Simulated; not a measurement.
# SiPH (singlet): one geometry, many settings at distance Si1–H3 = 2.322 Å

What do other methods and options give for SiPH (singlet) at this geometry, and how long do they take?

Method: the settings change from run to run; program: unnamed code, Gaussian basis.

9 further runs of the same task are left out: 7 that didn't finish, 2 set aside as unsound or not needed.

## Step 1: The system

The geometry derives from a PBE0/def2-TZVP stationary point (not a proven minimum). One bond is set to the value named and the two fragments are kept rigid.

3 atoms, charge 0, spin multiplicity 1.

Atoms are counted from 1 here; the program's logs count them from 0.

Bond lengths: Si1–P2 1.944 Å.

## Step 2: MP2 on RHF/6-31G

File in.yaml:

```yaml
crystal:
  periodic: [false, false, false]
  atoms:
    - {symbol: Si, position_ang: [0.000000, 0.000000, -0.125867]}
    - {symbol: P, position_ang: [0.000000, 0.000000, -2.070267]}
    - {symbol: H, position_ang: [0.000000, 0.000000, 2.196133]}
basis:
  gaussian: {orbitals: 6-31G}
magnetization: {spin_polarized: false}
correlation: {method: mp2, electrons: valence}
scf: {lower_state_search: off}
```

Command:

```sh
$ dft run in.yaml --threads 1 --pin off --events-out ev --progress --plain --max-ram 2393MiB
```

Log:

```text
Functional definition: HF
  name "HF"
  cite "Fock, Z. Phys. 61, 126 (1930) doi:10.1007/BF01340294"
  parent pbe
  exchange = exact_x
  correlation = 0
these checks for a lower state are left out or cut short: stability, starts, cluster_reference, orbital_swaps, neighbouring_geometries, increment
312 factors; integrals over basis functions are off by at most 1.2e-4 eV
mean field evaluation 1: about -17141.3983 eV, gradient 1.6e1 eV
mean field evaluation 2: about -17141.4019 eV, gradient 1.6e1 eV
mean field evaluation 4: about -17142.6309 eV, gradient 1.4e0 eV
mean field evaluation 8: about -17142.6628 eV, gradient 5.7e-2 eV
mean field -17142.66280619 eV, -629.9812384133 hartree, gradient 2.5e-6 eV, S^2 0.000000; 0 other end points of the search recorded, 0 dependent functions left out
10 core orbitals not correlated: weight in the atoms' cores, before any rotation towards them, 1.000 or more for the frozen orbitals, at most 0.000 for the correlated occupied ones
reference -17142.66280619 eV, -629.9812384133 hartree; 5, 5 occupied and 13, 13 virtual orbitals, 312 factors
second order -4.10052282 eV of doubles, -0.00000000 eV of singles
Total energy: -17146.76332901 eV, -630.1319298476 hartree
Checks for a lower state left out: stability, starts, cluster_reference, orbital_swaps, neighbouring_geometries, increment
```

Wall time 0.53 s (1 thread of Intel Xeon at 2.50GHz, shared host).

## Step 3: CISD/6-31G

in.yaml, as its differences from that of step 2:

```diff
@@ -8,4 +8,4 @@
   gaussian: {orbitals: 6-31G}
-magnetization: {spin_polarized: false}
-correlation: {method: mp2, electrons: valence}
+correlation: {active_space: {ras: {orbitals: [5, 0, 13], electrons: 10, max_holes: 2, max_particles: 2}, fixed_orbitals: true}}
 scf: {lower_state_search: off}
+output: {forces: true}
```

Launched as before.

Log, cut to the lines that bear on the results:

```text
Functional definition: HF
  name "HF"
  cite "Fock, Z. Phys. 61, 126 (1930) doi:10.1007/BF01340294"
  parent pbe
[...]
312 factors; integrals over basis functions are off by at most 1.2e-4 eV
[...]
mean field -17142.66280619 eV, -629.9812384133 hartree, gradient 2.5e-6 eV, S^2 0.000000; 0 other end points of the search recorded, 0 dependent functions left out
reference -17142.66280619 eV, -629.9812384133 hartree; 15, 15 occupied and 13, 13 virtual orbitals, 312 factors
state -17146.80289403 eV, -630.1333838351 hartree
[...]
Total energy: -17146.80289403 eV, -630.1333838351 hartree
Atom 0 at     0.000000     0.000000    -0.125867 Å, force     0.000000     0.000000     5.746220 eV/Å
Atom 1 at     0.000000     0.000000    -2.070267 Å, force    -0.000000    -0.000000    -3.205837 eV/Å
Atom 2 at     0.000000     0.000000     2.196133 Å, force     0.000000     0.000000    -2.540383 eV/Å
Dipole moment:     0.000000     0.000000     0.346121 e Å
Checks for a lower state left out: starts, cluster_reference, orbital_swaps, neighbouring_geometries, increment
```

Run time: 2.1 s. Hardware: 1 thread of Intel Xeon at 2.50GHz, shared host.

From the report: 1,764 determinants.

## Step 4: HF/STO-3G

File in.yaml:

```yaml
crystal:
  periodic: [false, false, false]
  atoms:
    - {symbol: Si, position_ang: [0.000000, 0.000000, -0.125867]}
    - {symbol: P, position_ang: [0.000000, 0.000000, -2.070267]}
    - {symbol: H, position_ang: [0.000000, 0.000000, 2.196133]}
basis:
  gaussian: {orbitals: STO-3G}
magnetization: {spin_polarized: true, initial_magnetization: 0}
hamiltonian: {xc: hf}
accuracy: high
output: {orbitals: {seedname: orbitals}}
```

Same command.

Log:

```text
Functional definition: HF
  name "HF"
  cite "Fock, Z. Phys. 61, 126 (1930) doi:10.1007/BF01340294"
  parent pbe
  exchange = exact_x
  correlation = 0
316 factors; integrals over basis functions are off by at most 8.6e-9 eV
mean field evaluation 1: about -16944.4282 eV, gradient 1.6e1 eV
mean field evaluation 2: about -16944.4261 eV, gradient 1.6e1 eV
mean field evaluation 4: about -16946.6079 eV, gradient 1.3e0 eV
mean field evaluation 8: about -16946.6448 eV, gradient 8.9e-5 eV
mean field evaluation 16: about -16946.8570 eV, gradient 1.3e0 eV
mean field evaluation 32: about -16947.5140 eV, gradient 1.3e0 eV
mean field evaluation 64: about -16948.7883 eV, gradient 3.1e-8 eV
mean field evaluation 96: about -16948.2646 eV, gradient 5.7e-1 eV
mean field evaluation 128: about -16942.2383 eV, gradient 1.1e1 eV
mean field -16949.11893212 eV, -622.8686322301 hartree, gradient 2.1e-8 eV, S^2 1.973340; 12 other end points of the search recorded, 0 dependent functions left out
reference -16949.11893212 eV, -622.8686322301 hartree; 15, 15 occupied and 4, 4 virtual orbitals, 316 factors
Total energy: -16949.11893212 eV, -622.8686322301 hartree
```

Run time: 3.7 s. Hardware: 1 thread of Intel Xeon at 2.50GHz, shared host.

From the report: ⟨S²⟩ of the determinant 1.973 (pure singlet: 0.00). The determinant is far from a pure spin state, so its energy mixes those of several spin states (harmless only where they are near-degenerate, as at dissociation).

## Step 5: CCSD(T) on RHF/6-31G

File in.yaml:

```yaml
crystal:
  periodic: [false, false, false]
  atoms:
    - {symbol: Si, position_ang: [0.000000, 0.000000, -0.125867]}
    - {symbol: P, position_ang: [0.000000, 0.000000, -2.070267]}
    - {symbol: H, position_ang: [0.000000, 0.000000, 2.196133]}
basis:
  gaussian: {orbitals: 6-31G}
magnetization: {spin_polarized: false}
correlation: {method: ccsd_t, electrons: valence}
scf: {omitted_lower_state_checks: [cluster_reference]}
```

The command is unchanged.

Log, cut to the lines that bear on the results:

```text
Functional definition: HF
  name "HF"
  cite "Fock, Z. Phys. 61, 126 (1930) doi:10.1007/BF01340294"
  parent pbe
[...]
312 factors; integrals over basis functions are off by at most 1.2e-4 eV
[...]
mean field -17142.66280619 eV, -629.9812384133 hartree, gradient 2.5e-6 eV, S^2 0.000000; 5 other end points of the search recorded, 0 dependent functions left out; unrestricted orbitals would lower it
10 core orbitals not correlated: weight in the atoms' cores, before any rotation towards them, 1.000 or more for the frozen orbitals, at most 0.000 for the correlated occupied ones
reference -17142.66280619 eV, -629.9812384133 hartree; 5, 5 occupied and 13, 13 virtual orbitals, 312 factors
second order -4.10052282 eV of doubles, -0.00000000 eV of singles
cycle   1  -4.09953147 eV  change    9.9e-4 eV  update   1.4e-1
[...]
cycle  12  -4.68142164 eV  change    1.2e-5 eV  update   8.3e-6
perturbative correction -0.23611187 eV, -0.0086769511 hartree
Total energy: -17147.58033970 eV, -630.1619544365 hartree
Checks for a lower state left out: cluster_reference
```

It took 2.5 s on 1 thread of Intel Xeon at 2.50GHz, shared host.

From the report: correlation -4.9175 eV; T1 0.027; largest double amplitude 0.25.

## Step 6: NEVPT4(SD)(14,8)/6-31G

in.yaml, as its differences from that of step 5:

```diff
@@ -8,4 +8,2 @@
   gaussian: {orbitals: 6-31G}
-magnetization: {spin_polarized: false}
-correlation: {method: ccsd_t, electrons: valence}
-scf: {omitted_lower_state_checks: [cluster_reference]}
+correlation: {method: fic_nevpt4_sd, electrons: all, active_space: {window: {electrons: 14, orbitals: 8}, states: [{multiplicity: 1, weights: [1, 0.5]}]}}
```

Same command.

Log, cut to the lines that bear on the results:

```text
Functional definition: HF
  name "HF"
  cite "Fock, Z. Phys. 61, 126 (1930) doi:10.1007/BF01340294"
  parent pbe
[...]
544 factors; integrals over basis functions are off by at most 5.0e-8 eV
[...]
mean field -17142.66294218 eV, -629.9812434110 hartree, gradient 2.4e-6 eV, S^2 0.000000; 5 other end points of the search recorded, 0 dependent functions left out; unrestricted orbitals would lower it
reference -17142.66294218 eV, -629.9812434110 hartree; 15, 15 occupied and 13, 13 virtual orbitals, 544 factors
state -17143.77076926 eV, -630.0219553053 hartree
state -17142.37969765 eV, -629.9708343662 hartree
state -17143.77076926 eV, -630.0219553053 hartree; corrected -17147.52231945 eV, -630.1598222317 hartree
state -17142.37969765 eV, -629.9708343662 hartree; corrected -17145.42372503 eV, -630.0827003093 hartree
WARN: 3 active orbitals are nearly empty or full. The corrections depend on them more than the energy does, and are more stable in an active space without them
Total energy: -17146.82278798 eV, -630.1341149242 hartree
```

It took 25 s on 1 thread of Intel Xeon at 2.50GHz, shared host.

From the report: 34 determinants; active occupations (of the averaged states) 2.00, 2.00, 2.00, 2.00, 2.00, 1.77, 1.67, 0.56. The report marks this result as in doubt.

## Step 7: MRCISD+Q(relaxed)(2,6)/6-31G

File in.yaml:

```yaml
crystal:
  periodic: [false, false, false]
  atoms:
    - {symbol: Si, position_ang: [0.000000, 0.000000, -0.125867]}
    - {symbol: P, position_ang: [0.000000, 0.000000, -2.070267]}
    - {symbol: H, position_ang: [0.000000, 0.000000, 2.196133]}
basis:
  gaussian: {orbitals: 6-31G}
correlation: {method: fic_mrcisd_q_relaxed, electrons: all, active_space: {window: {electrons: 2, orbitals: 6}, states: [{multiplicity: 1, weights: [1, 1, 1]}], root: 0}}
```

Same command.

Log:

```text
Functional definition: HF
  name "HF"
  cite "Fock, Z. Phys. 61, 126 (1930) doi:10.1007/BF01340294"
  parent pbe
  exchange = exact_x
  correlation = 0
544 factors; integrals over basis functions are off by at most 5.0e-8 eV
mean field evaluation 1: about -17141.3981 eV, gradient 1.6e1 eV
mean field evaluation 2: about -17141.4019 eV, gradient 1.6e1 eV
mean field evaluation 4: about -17142.6310 eV, gradient 1.4e0 eV
mean field evaluation 8: about -17142.6629 eV, gradient 5.7e-2 eV
mean field evaluation 16: about -17134.9005 eV, gradient 2.4e0 eV
mean field evaluation 32: about -17134.5176 eV, gradient 1.6e1 eV
mean field evaluation 64: about -17142.6629 eV, gradient 2.4e-6 eV
mean field -17142.66294218 eV, -629.9812434110 hartree, gradient 2.4e-6 eV, S^2 0.000000; 5 other end points of the search recorded, 0 dependent functions left out; unrestricted orbitals would lower it
reference -17142.66294218 eV, -629.9812434110 hartree; 15, 15 occupied and 13, 13 virtual orbitals, 544 factors
state -17143.16644362 eV, -629.9997467476 hartree
state -17141.24730139 eV, -629.9292195713 hartree
state -17139.57261546 eV, -629.8676759985 hartree
contracted CI cycle   1: correlation -0.00000000 eV, -0.0000000000 hartree, residual 1.30e1 eV
contracted CI cycle   2: correlation -3.32031519 eV, -0.1220193325 hartree, residual 3.75e0 eV
contracted CI cycle   3: correlation -3.78468007 eV, -0.1390844271 hartree, residual 2.14e0 eV
contracted CI cycle   4: correlation -3.93465902 eV, -0.1445960519 hartree, residual 9.21e-1 eV
contracted CI cycle   5: correlation -3.96038939 eV, -0.1455416257 hartree, residual 3.76e-1 eV
contracted CI cycle   6: correlation -3.96436666 eV, -0.1456877876 hartree, residual 1.84e-1 eV
contracted CI cycle   7: correlation -3.96539721 eV, -0.1457256596 hartree, residual 7.91e-2 eV
contracted CI cycle   8: correlation -3.96559108 eV, -0.1457327843 hartree, residual 3.41e-2 eV
contracted CI cycle   9: correlation -3.96562566 eV, -0.1457340550 hartree, residual 1.37e-2 eV
contracted CI cycle  10: correlation -3.96563101 eV, -0.1457342516 hartree, residual 6.22e-3 eV
contracted CI cycle  11: correlation -3.96563203 eV, -0.1457342890 hartree, residual 2.52e-3 eV
contracted CI cycle  12: correlation -3.96563221 eV, -0.1457342957 hartree, residual 1.07e-3 eV
state -17143.16644362 eV, -629.9997467476 hartree; corrected -17147.89293937 eV, -630.1734422626 hartree
contracted CI cycle   1: correlation 0.00000000 eV, 0.0000000000 hartree, residual 1.27e1 eV
contracted CI cycle   2: correlation -3.35343754 eV, -0.1232365567 hartree, residual 3.32e0 eV
contracted CI cycle   3: correlation -3.71788382 eV, -0.1366297103 hartree, residual 1.64e0 eV
contracted CI cycle   4: correlation -3.80124229 eV, -0.1396930776 hartree, residual 6.76e-1 eV
contracted CI cycle   5: correlation -3.81583721 eV, -0.1402294309 hartree, residual 2.76e-1 eV
contracted CI cycle   6: correlation -3.81803702 eV, -0.1403102725 hartree, residual 1.05e-1 eV
contracted CI cycle   7: correlation -3.81835822 eV, -0.1403220763 hartree, residual 4.11e-2 eV
contracted CI cycle   8: correlation -3.81841333 eV, -0.1403241017 hartree, residual 1.81e-2 eV
contracted CI cycle   9: correlation -3.81842571 eV, -0.1403245567 hartree, residual 8.86e-3 eV
contracted CI cycle  10: correlation -3.81842794 eV, -0.1403246384 hartree, residual 3.75e-3 eV
contracted CI cycle  11: correlation -3.81842839 eV, -0.1403246550 hartree, residual 1.89e-3 eV
state -17141.24730139 eV, -629.9292195713 hartree; corrected -17145.96264612 eV, -630.1025052941 hartree
contracted CI cycle   1: correlation 0.00000000 eV, 0.0000000000 hartree, residual 1.22e1 eV
contracted CI cycle   2: correlation -2.86679795 eV, -0.1053528816 hartree, residual 3.21e0 eV
contracted CI cycle   3: correlation -3.24186259 eV, -0.1191362526 hartree, residual 1.54e0 eV
contracted CI cycle   4: correlation -3.33127243 eV, -0.1224220039 hartree, residual 7.52e-1 eV
contracted CI cycle   5: correlation -3.34852276 eV, -0.1230559416 hartree, residual 2.98e-1 eV
contracted CI cycle   6: correlation -3.35157317 eV, -0.1231680423 hartree, residual 1.26e-1 eV
contracted CI cycle   7: correlation -3.35207801 eV, -0.1231865946 hartree, residual 5.86e-2 eV
contracted CI cycle   8: correlation -3.35218975 eV, -0.1231907010 hartree, residual 2.41e-2 eV
contracted CI cycle   9: correlation -3.35220871 eV, -0.1231913977 hartree, residual 1.02e-2 eV
contracted CI cycle  10: correlation -3.35221181 eV, -0.1231915118 hartree, residual 4.09e-3 eV
contracted CI cycle  11: correlation -3.35221218 eV, -0.1231915252 hartree, residual 3.01e-3 eV
contracted CI cycle  12: correlation -3.35221242 eV, -0.1231915343 hartree, residual 1.43e-3 eV
state -17139.57261546 eV, -629.8676759985 hartree; corrected -17143.48686766 eV, -630.0115221137 hartree
state -17143.17733177 eV, -630.0001468795 hartree
state -17141.25267921 eV, -629.9294172026 hartree
state -17139.55268477 eV, -629.8669435592 hartree
contracted CI cycle   1: correlation 0.00000000 eV, 0.0000000000 hartree, residual 1.30e1 eV
contracted CI cycle   2: correlation -3.30861003 eV, -0.1215891760 hartree, residual 3.70e0 eV
contracted CI cycle   3: correlation -3.77969058 eV, -0.1389010668 hartree, residual 2.11e0 eV
contracted CI cycle   4: correlation -3.92132139 eV, -0.1441059030 hartree, residual 9.40e-1 eV
contracted CI cycle   5: correlation -3.94759110 eV, -0.1450712971 hartree, residual 3.90e-1 eV
contracted CI cycle   6: correlation -3.95180442 eV, -0.1452261339 hartree, residual 1.83e-1 eV
contracted CI cycle   7: correlation -3.95282494 eV, -0.1452636371 hartree, residual 8.11e-2 eV
contracted CI cycle   8: correlation -3.95303595 eV, -0.1452713916 hartree, residual 3.62e-2 eV
contracted CI cycle   9: correlation -3.95307399 eV, -0.1452727897 hartree, residual 1.38e-2 eV
contracted CI cycle  10: correlation -3.95307942 eV, -0.1452729890 hartree, residual 6.04e-3 eV
contracted CI cycle  11: correlation -3.95308037 eV, -0.1452730241 hartree, residual 2.51e-3 eV
contracted CI cycle  12: correlation -3.95308056 eV, -0.1452730309 hartree, residual 1.06e-3 eV
state -17143.17733177 eV, -630.0001468795 hartree; corrected -17147.88446223 eV, -630.1731307335 hartree
contracted CI cycle   1: correlation 0.00000000 eV, 0.0000000000 hartree, residual 1.27e1 eV
contracted CI cycle   2: correlation -3.34487307 eV, -0.1229218181 hartree, residual 3.35e0 eV
contracted CI cycle   3: correlation -3.71180799 eV, -0.1364064278 hartree, residual 1.66e0 eV
contracted CI cycle   4: correlation -3.79626823 eV, -0.1395102842 hartree, residual 6.72e-1 eV
contracted CI cycle   5: correlation -3.81075132 eV, -0.1400425279 hartree, residual 2.72e-1 eV
contracted CI cycle   6: correlation -3.81292893 eV, -0.1401225535 hartree, residual 1.05e-1 eV
contracted CI cycle   7: correlation -3.81324426 eV, -0.1401341419 hartree, residual 4.16e-2 eV
contracted CI cycle   8: correlation -3.81330028 eV, -0.1401362005 hartree, residual 1.82e-2 eV
contracted CI cycle   9: correlation -3.81331332 eV, -0.1401366797 hartree, residual 9.35e-3 eV
contracted CI cycle  10: correlation -3.81331588 eV, -0.1401367737 hartree, residual 3.88e-3 eV
contracted CI cycle  11: correlation -3.81331634 eV, -0.1401367906 hartree, residual 1.88e-3 eV
state -17141.25267921 eV, -629.9294172026 hartree; corrected -17145.96140946 eV, -630.1024598478 hartree
contracted CI cycle   1: correlation 0.00000000 eV, 0.0000000000 hartree, residual 1.23e1 eV
contracted CI cycle   2: correlation -2.86961420 eV, -0.1054563767 hartree, residual 3.23e0 eV
contracted CI cycle   3: correlation -3.25345806 eV, -0.1195623786 hartree, residual 1.59e0 eV
contracted CI cycle   4: correlation -3.34422548 eV, -0.1228980196 hartree, residual 7.87e-1 eV
contracted CI cycle   5: correlation -3.35928108 eV, -0.1234513028 hartree, residual 8.00e-1 eV
contracted CI cycle   6: correlation -3.46772710 eV, -0.1274366204 hartree, residual 3.81e0 eV
contracted CI cycle   7: correlation -3.36198472 eV, -0.1235506597 hartree, residual 3.90e-1 eV
contracted CI cycle   8: correlation -3.36558264 eV, -0.1236828806 hartree, residual 2.62e-1 eV
contracted CI cycle   9: correlation -3.36821527 eV, -0.1237796283 hartree, residual 3.03e-1 eV
contracted CI cycle  10: correlation -3.36590627 eV, -0.1236947738 hartree, residual 2.88e-1 eV
contracted CI cycle  11: correlation -3.36724118 eV, -0.1237438311 hartree, residual 1.40e-1 eV
contracted CI cycle  12: correlation -3.36764633 eV, -0.1237587200 hartree, residual 9.39e-2 eV
contracted CI cycle  13: correlation -3.37389470 eV, -0.1239883434 hartree, residual 2.09e0 eV
contracted CI cycle  14: correlation -3.36768405 eV, -0.1237601060 hartree, residual 8.20e-2 eV
contracted CI cycle  15: correlation -3.36778752 eV, -0.1237639085 hartree, residual 5.76e-2 eV
contracted CI cycle  16: correlation -3.36787669 eV, -0.1237671855 hartree, residual 3.83e-2 eV
contracted CI cycle  17: correlation -3.36782562 eV, -0.1237653086 hartree, residual 4.12e-2 eV
contracted CI cycle  18: correlation -3.36785281 eV, -0.1237663080 hartree, residual 2.31e-2 eV
contracted CI cycle  19: correlation -3.36786545 eV, -0.1237667726 hartree, residual 1.28e-2 eV
contracted CI cycle  20: correlation -3.36783093 eV, -0.1237655038 hartree, residual 1.08e-1 eV
contracted CI cycle  21: correlation -3.36786541 eV, -0.1237667710 hartree, residual 9.30e-3 eV
contracted CI cycle  22: correlation -3.36786755 eV, -0.1237668495 hartree, residual 5.57e-3 eV
contracted CI cycle  23: correlation -3.36786870 eV, -0.1237668918 hartree, residual 4.37e-3 eV
contracted CI cycle  24: correlation -3.36786755 eV, -0.1237668498 hartree, residual 1.01e-2 eV
contracted CI cycle  25: correlation -3.36786834 eV, -0.1237668788 hartree, residual 3.23e-3 eV
contracted CI cycle  26: correlation -3.36786860 eV, -0.1237668883 hartree, residual 1.78e-3 eV
state -17139.55268477 eV, -629.8669435592 hartree; corrected -17143.48616887 eV, -630.0114964338 hartree
state -17143.16644362 eV, -629.9997467476 hartree; corrected -17147.89293937 eV, -630.1734422626 hartree
state -17141.24730139 eV, -629.9292195713 hartree; corrected -17145.96264612 eV, -630.1025052941 hartree
state -17139.57261546 eV, -629.8676759985 hartree; corrected -17143.48686766 eV, -630.0115221137 hartree
Total energy: -17147.89293937 eV, -630.1734422626 hartree
```

It took 39 s on 1 thread of Intel Xeon at 2.50GHz, shared host.

From the report: 20 determinants; active occupations (of the averaged states) 1.27, 0.33, 0.33, 0.06, 0.00, 0.00.

## Step 8: The runs in one table

Where basis and cores are those of an earlier FCI/6-31G run (-17147.6490 eV), and the state is the same kind, the miss against it is given. † marks a result that the program doubts.

```
                                                   level         correlated  functions  energy (eV)  from FCI (meV)    time
                                        MP2 on RHF/6-31G            valence         28  -17146.7633           885.6  0.53 s
                                              CISD/6-31G  outside noble gas         28  -17146.8029           846.1   2.1 s
                                               HF/STO-3G                            19  -16949.1189                   3.7 s
                                    CCSD(T) on RHF/6-31G            valence         28  -17147.5803            68.6   2.5 s
       NEVPT4(SD)(14,8)/6-31G (mean of several states) †                all         28  -17146.8228                    25 s
MRCISD+Q(relaxed)(2,6)/6-31G (lowest root of an average)                all         28  -17147.8929                    39 s
```

## Step 9: What came out

```
quantity                                                           value
    runs                                                               6
quickest                                        MP2 on RHF/6-31G, 0.53 s
 slowest  MRCISD+Q(relaxed)(2,6)/6-31G (lowest root of an average), 39 s
```

Total energies in different bases, with other cores or another treatment of relativity can't be set against each other. MRCISD+Q(relaxed)(2,6)/6-31G (lowest root of an average) took 73 times as long as MP2 on RHF/6-31G; the jobs differ in more than the method. Among the correlated runs with a miss given, it spans +69 to +886 meV.
